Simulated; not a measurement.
We consider chalcopyrite CuGaS2, described by r²SCAN (plane waves, PAW).

Run with plane-wave cutoff 560 eV, 10×10×10 k mesh, Fermi–Dirac smearing 0.01 eV, no spin polarisation, scalar-relativistic PAW data made under PBE.

Shape and atoms are relaxed at each volume.

The direct gap at Γ against volume; x = 100 ln(V/18.588 Å³). One gap is withheld.

```csv
V (Å³/atom),x,gap (eV)
17.844,-4.08,?
18.216,-2.02,1.363
18.588,0.00,1.251
18.960,1.98,1.145
19.331,3.92,1.044
```

Question: Fit a straight line to the rows shown, give the volume deformation potential and predict the withheld gap.

Answer: Means of the 4 rows: x̄ = 0.970, ȳ = 1.2007 eV. Σ(x − x̄)(y − ȳ) = -1.0526 and Σ(x − x̄)² = 19.604, so the slope is -0.0537 eV per unit of x, and dE_g/d ln V = -5.4 eV. At x = -4.08: 1.2007 + (-0.0537) × (-4.08 − (0.970)) = 1.472 eV. The run gives 1.479 eV, 0.007 eV above the line, as the curve bends the same way over all rows.

Measured, for comparison: band gap 2.5 eV (temperature not stated, no zero-point or thermal correction, direct or pseudo-direct at Γ; as tabulated in Ghosh et al. (2024), arXiv:2401.16805).

Spin–orbit coupling is not included.

The program is a quantum-chemistry and plane-wave code.
